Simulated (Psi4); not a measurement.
**C2H3N (acetonitrile) at TPSSh/def2-TZVP**

What is the vertical ionisation energy of C2H3N (acetonitrile) at TPSSh/def2-TZVP? 

The results are computed with Psi4 1.11.

2 further runs of the same task are left out: 2 set aside as unsound or not needed.

**The experiment to reproduce.**

NIST CCCBDB quotes, for the gas: dipole moment 3.92 D.

The runs below are set against these values where they give the same quantity.

## (1) The molecule

The species is C2H3N (6 atoms), meant as a singlet with charge 0. As SMILES, `CC#N`. Geometry: relaxed at PBE0-D4/def2-TZVP.

Bond lengths: C1–C2 1.449 Å, C2–N3 1.149 Å, C1–H4 1.091 Å, C1–H5 1.091 Å, C1–H6 1.091 Å. Angles: C1–C2–N3 180.0°, C2–C1–H4 110.1°, C2–C1–H5 110.1°, C2–C1–H6 110.1°, H4–C1–H5 108.8°, H4–C1–H6 108.8°, H5–C1–H6 108.8°.

## (2) Energy and gradient at TPSSh/def2-TZVP

Contents of run.py:

```python
import psi4

psi4.set_memory('2200 MB')
psi4.set_num_threads(1)
psi4.core.set_output_file('run.log', False)

mol = psi4.geometry("""
C     -0.280940     0.335300    -0.214270
C      0.554920    -0.662210     0.423280
N      1.217610    -1.453160     0.928690
H      0.116120     0.582760    -1.199830
H     -1.297020    -0.044950    -0.329220
H     -0.310690     1.242250     0.391350
symmetry c1
""")

options = {'basis': 'def2-TZVP', 'puream': True, 'e_convergence': 1e-09, 'd_convergence': 1e-08, 'scf_type': 'pk', 'dft_radial_points': 99, 'dft_spherical_points': 590}
psi4.set_options(options)

result, w = psi4.gradient('tpssh', molecule=mol, return_wfn=True)
psi4.oeprop(w, 'WIBERG_LOWDIN_INDICES', 'MULLIKEN_CHARGES', 'QUADRUPOLE', title='TPSSH')
print('gradient / Eh bohr^-1')
print(result.np.round(6))
print(f'energy = {w.energy():.10f} Eh')
```

Launch:

```
$ python run.py
```

run.log:

```text
[...]
  Running in c1 symmetry.
[...]
  Nuclear repulsion =   58.755196754850189
[...]
  Multiplicity = 1
[...]
  Nalpha       = 11
  Nbeta        = 11
[...]
    Number of basis functions: 111
[...]
   @RKS iter   1:  -132.53103509577824   -4.01043e-01   7.00583e-03 ADIIS/DIIS
[...]
   @RKS iter  10:  -132.81144732380415   -1.54046e-11   4.92283e-09 DIIS
[...]
    Orbital Energies [Eh]
    ---------------------
    Doubly Occupied:
       1A    -14.244213     2A    -10.167280     3A    -10.147938
       4A     -0.886724     5A     -0.763118     6A     -0.503257
       7A     -0.453455     8A     -0.453454     9A     -0.344969
      10A     -0.319426    11A     -0.319424
[...]
  @RKS Final Energy:  -132.81144732380415
   => Energetics <=
    Nuclear Repulsion Energy =             58.7551967548501892
    One-Electron Energy =                -294.2316605574097252
    Two-Electron Energy =                 119.7104258025531891
    DFT Exchange-Correlation Energy =     -17.0454093237978270
    Empirical Dispersion Energy =           0.0000000000000000
    VV10 Nonlocal Energy =                  0.0000000000000000
    Total Energy =                       -132.8114473238041455
[...]
  -Total Gradient:
     Atom            X                  Y                   Z
    ------   -----------------  -----------------  -----------------
       1        0.002251668813    -0.002683316765     0.001719743827
       2        0.004132020296    -0.004931963133     0.003151459086
       3       -0.006760266583     0.008065980484    -0.005157335144
       4       -0.000076005201    -0.000147512614     0.000367149998
       5        0.000390765762     0.000058916737     0.000080111266
       6        0.000061402801    -0.000361894001    -0.000161234478
[...]
 Multipole Moments:
 ------------------------------------------------------------------------------------
     Multipole            Electronic (a.u.)      Nuclear  (a.u.)        Total (a.u.)
 ------------------------------------------------------------------------------------
 L = 1.  Multiply by 2.5417464519 to convert [e a0] to [Debye]
 Dipole X            :          1.7924818           -2.6916652           -0.8991834
 Dipole Y            :         -2.1391129            3.2122445            1.0731316
 Dipole Z            :          1.3672239           -2.0530444           -0.6858204
 Magnitude           :                                                    1.5590035
 L = 2.  Multiply by 1.3450342976 to convert [e a0^2] to [Debye ang]
 Quadrupole XX       :        -53.4383726           39.8621544          -13.5762182
 Quadrupole XY       :         41.5397078          -40.8633563            0.6763515
[...]
  Mulliken Charges: (a.u.)
   Center  Symbol    Alpha    Beta     Spin     Total
       1     C     3.12384  3.12384  0.00000 -0.24768
       2     C     3.12453  3.12453  0.00000 -0.24907
       3     N     3.49277  3.49277  0.00000  0.01447
       4     H     0.41962  0.41962  0.00000  0.16076
       5     H     0.41962  0.41962  0.00000  0.16076
       6     H     0.41962  0.41962  0.00000  0.16076
   Total alpha = 11.00000, Total beta = 11.00000, Total charge = -0.00000
  Wiberg Bond Indices using Orthogonal Lowdin Orbitals:
[...]
```

The script printed:

```text
gradient / Eh bohr^-1
[[ 2.252e-03 -2.683e-03  1.720e-03]
 [ 4.132e-03 -4.932e-03  3.151e-03]
 [-6.760e-03  8.066e-03 -5.157e-03]
 [-7.600e-05 -1.480e-04  3.670e-04]
 [ 3.910e-04  5.900e-05  8.000e-05]
 [ 6.100e-05 -3.620e-04 -1.610e-04]]
energy = -132.8114473238 Eh
```

It took 70 s on 1 thread of Intel Xeon Platinum 8259CL at 2.50GHz (Skylake/Cascade Lake), shared host; peak memory 0.91 GiB.

## (3) The doublet cation, same level

Contents of c2h3n.json:

```json
{
  "schema_name": "qcschema_input",
  "schema_version": 1,
  "molecule": {
    "schema_name": "qcschema_molecule",
    "schema_version": 2,
    "symbols": ["C", "C", "N", "H", "H", "H"],
    "geometry": [-0.53089966, 0.63362517, -0.40491162, 1.04864682, -1.25139554, 0.79988327, 2.30094943, -2.74607442, 1.75496975, 0.219435, 1.1012568, -2.2673501, -2.45101258, -0.08494319, -0.62213563, -0.58711901, 2.34751228, 0.73954432],
    "molecular_charge": 1,
    "molecular_multiplicity": 2,
    "fix_symmetry": "c1"
  },
  "driver": "gradient",
  "model": {
    "method": "tpssh",
    "basis": "def2-TZVP"
  },
  "keywords": {
    "reference": "uks",
    "puream": true,
    "e_convergence": 1e-09,
    "d_convergence": 1e-08,
    "scf_type": "pk",
    "dft_radial_points": 99,
    "dft_spherical_points": 590,
    "maxiter": 100,
    "scf_properties": ["DIPOLE", "MAYER_INDICES", "WIBERG_LOWDIN_INDICES"]
  }
}
```

Launch:

```
$ psi4 --qcschema c2h3n.json -n 1 --memory 2200MB
```

stdout, cut to the lines that bear on the results:

```text
[...]
  Running in c1 symmetry.
[...]
  Nuclear repulsion =   58.755196711164928
[...]
  Multiplicity = 2
[...]
  Nalpha       = 11
  Nbeta        = 10
[...]
    Number of basis functions: 111
[...]
   @UKS iter   1:  -132.23151598421634   -1.01524e-01   5.05244e-03 ADIIS/DIIS
[...]
   @UKS iter  28:  -132.36668511504007    5.57463e-10   9.37043e-09 DIIS
[...]
   @S^2 Observed:                7.532299279E-01
[...]
  @UKS Final Energy:  -132.36668511504007
   => Energetics <=
    Nuclear Repulsion Energy =             58.7551967111649276
    One-Electron Energy =                -287.3069378707310761
    Two-Electron Energy =                 112.9306876230594412
    DFT Exchange-Correlation Energy =     -16.7456315785333736
    Empirical Dispersion Energy =           0.0000000000000000
    VV10 Nonlocal Energy =                  0.0000000000000000
    Total Energy =                       -132.3666851150400703
[...]
 Multipole Moments:
 ------------------------------------------------------------------------------------
     Multipole            Electronic (a.u.)      Nuclear  (a.u.)        Total (a.u.)
 ------------------------------------------------------------------------------------
 L = 1.  Multiply by 2.5417464519 to convert [e a0] to [Debye]
 Dipole X            :          1.8669812           -2.6916652           -0.8246840
 Dipole Y            :         -2.2743530            3.2122445            0.9378915
 Dipole Z            :          1.3905799           -2.0530443           -0.6624645
 Magnitude           :                                                    1.4137197
[...]
  -Total Gradient:
     Atom            X                  Y                   Z
    ------   -----------------  -----------------  -----------------
       1       -0.023772987770     0.005216476023    -0.034859701759
       2        0.089782473677    -0.104915378778     0.070093835350
       3       -0.073152206464     0.087458679645    -0.055682901965
       4       -0.001382524122     0.004095140631     0.015389073084
       5        0.010080608524     0.009191075837     0.008326240461
       6       -0.001555884208    -0.001046223400    -0.003266377490
[...]
```

The result, in JSON:

```text
{
 "driver": "gradient",
 "model": {
  "method": "tpssh",
  "basis": "def2-TZVP"
 },
 "success": true,
 "return_result": [-0.02377298776984744, 0.005216476023430637, -0.03485970175936496, 0.0897824736767906, -0.10491537877843268, 0.07009383534950658, -0.07315220646373499, 0.08745867964497317, -0.055682901964553444, -0.0013825241221626372, 0.0040951406309940805, 0.015389073084230959, 0.010080608523799078, 0.009191075837108487, 0.008326240460575094, -0.0015558842083623625, -0.0010462234000941373, -0.003266377490132255],
 "properties": {
  "calcinfo_nbasis": 111,
  "calcinfo_nmo": 111,
  "calcinfo_nalpha": 11,
  "calcinfo_nbeta": 10,
  "calcinfo_natom": 6,
  "nuclear_repulsion_energy": 58.75519671116493,
  "return_energy": -132.36668511504007,
  "return_gradient": [-0.02377298776984744, 0.005216476023430637, -0.03485970175936496, 0.0897824736767906, -0.10491537877843268, 0.07009383534950658, -0.07315220646373499, 0.08745867964497317, -0.055682901964553444, -0.0013825241221626372, 0.0040951406309940805, 0.015389073084230959, 0.010080608523799078, 0.009191075837108487, 0.008326240460575094, -0.0015558842083623625, -0.0010462234000941373, -0.003266377490132255],
  "scf_one_electron_energy": -287.3069378707311,
  "scf_two_electron_energy": 112.93068762305944,
  "scf_xc_energy": -16.745631578533374,
  "scf_dipole_moment": [-0.8246839516971667, 0.9378915255572897, -0.6624644877383568],
  "scf_total_energy": -132.36668511504007,
  "scf_total_gradient": [-0.02377298776984744, 0.005216476023430637, -0.03485970175936496, 0.0897824736767906, -0.10491537877843268, 0.07009383534950658, -0.07315220646373499, 0.08745867964497317, -0.055682901964553444, -0.0013825241221626372, 0.0040951406309940805, 0.015389073084230959, 0.010080608523799078, 0.009191075837108487, 0.008326240460575094, -0.0015558842083623625, -0.0010462234000941373, -0.003266377490132255],
  "scf_iterations": 28
 }
}
```

Wall time 3.9 min (1 thread of Intel Xeon Platinum 8259CL at 2.50GHz (Skylake/Cascade Lake), shared host); peak memory 0.9 GiB.

## (4) Summary of results

At TPSSh/def2-TZVP:

| quantity | value |
| --- | --- |
| singlet C2H3N: total energy | -132.81145 Eh |
| singlet C2H3N: dipole moment | 3.96 D |
| singlet C2H3N: HOMO energy | -8.69 eV |
| singlet C2H3N: LUMO energy | 0.44 eV |
| singlet C2H3N: HOMO–LUMO gap | 9.13 eV |
| singlet C2H3N: largest force on an atom | 0.603 eV/Å |
| doublet cation: total energy | -132.36669 Eh |
| doublet cation: HOMO energy (highest over α and β) | -17.12 eV |
| doublet cation: LUMO energy (lowest over α and β) | -15.46 eV |
| doublet cation: ⟨S²⟩ | 0.753 |
| doublet cation: largest force on an atom | 7.963 eV/Å |
| vertical ionisation energy (to the doublet cation) | 12.103 eV |

In words: Removing an electron at fixed nuclei costs 12.10 eV (279 kcal/mol). The largest force (singlet C2H3N) is 0.60 eV/Å: the shape isn't a stationary point for this species at this level. −ε(HOMO) before ionisation, 8.69 eV, is 3.41 eV below this ionisation energy. Mulliken charges (singlet C2H3N) run from -0.25 on C2 to +0.16 on H4. At TPSSh/def2-TZVP: Experiment gives 3.92 D for the dipole moment (NIST CCCBDB), so the computed value is 0.04 D (1.1 %) too high.
